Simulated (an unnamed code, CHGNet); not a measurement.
For rock-salt KI, the machine-learned potential CHGNet-r²SCAN (trained on r²SCAN data) gives:

| Property | Result |
|---|---|
| lattice constant a | 7.204 Å |
| zone-centre TO phonon frequency | 72 cm⁻¹ |
| elastic constant C11 | 20.4 GPa |
| elastic constant C44 | 1.29 GPa |
| polycrystal shear modulus | 2.54 GPa |
| enthalpy of formation | -1.722 eV/atom |

What does r²SCAN (plane waves, PAW; the unnamed code) give for the same quantities?


- lattice constant a: 7.092 Å (shrinks by 1.6 %)
- zone-centre TO phonon frequency: 101 cm⁻¹ (grows by 40 %)
- elastic constant C11: 30.4 GPa (increases by 49 %)
- elastic constant C44: 3.95 GPa (grows by 210 %)
- Voigt–Reuss–Hill shear modulus: 6.63 GPa (goes up by 160 %)
- formation enthalpy: -1.710 eV/atom (moves by +0.012 eV/atom)

For comparison: zone-centre TO phonon frequency 101 cm⁻¹ (measured, temperature not stated, not corrected to a static lattice; as tabulated in Stupka (2014), arXiv:1601.08107); elastic constant C11 27.6 GPa (measured, temperature not stated, not corrected to a static lattice; as tabulated in Oses et al. (2018), arXiv:1811.08464); elastic constant C44 3.7 GPa (measured, temperature not stated, no zero-point or thermal correction; as tabulated in Oses et al. (2018), arXiv:1811.08464); formation enthalpy -1.699 eV/atom (measured, 298 K, copied from a table, unchecked, not corrected to a static lattice; as tabulated in Wang et al. (2021), doi:10.1038/s41598-021-94550-5).

Changes are worked out from the printed values.

Unless a cell is named, each level is at its own relaxed cell (CHGNet-r²SCAN 46.74, r²SCAN 44.60 Å³/atom).

Levels without +SOC leave out spin–orbit coupling, which shifts energies and cells of such heavy elements.

The unnamed code's density-functional and Hartree–Fock values are scalar-relativistic unless marked +SOC, with PAW data made under PBE.
